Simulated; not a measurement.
Cs:
```
Cs
1.0
   -2.87956     2.87956     2.87956
    2.87956    -2.87956     2.87956
    2.87956     2.87956    -2.87956
Cs
1
Direct
  0.00000   0.00000   0.00000
```

Relaxed with LDA. Special points in fractions of this cell's reciprocal vectors: Γ (0.000, 0.000, 0.000); H (0.500, -0.500, 0.500); N (0.000, 0.000, 0.500); P (0.250, 0.250, 0.250).

List the band energies nearest the Fermi level at these points for DFT-LDA with PAW potentials.

In eV from the Fermi level; about four levels below and three above (degenerate sets whole), none deeper than 8.9 eV; points with the same levels are listed once.

```tsv
k	below	above
Γ	-1.88	2.54 2.54 2.54
H	–	0.49 0.49 3.50 3.50 3.50
N	-0.08	1.17 1.57 3.45
P	–	1.06 1.06 1.06
```

Space group Im-3m (bcc (W type)). The cell was relaxed with LDA under the symmetry of its start. The volume lies 13 % below the measured one (static lattice; 0 K; as given in Gábor I. Csonka, John P. Perdew, Adrienn Ruzsinszky et al., Physical Review B (2009), arXiv:0903.4037). Scalar-relativistic: spin–orbit coupling is off unless named, which matters more the heavier the elements.

Potentials: the later of the program's two PAW sets.
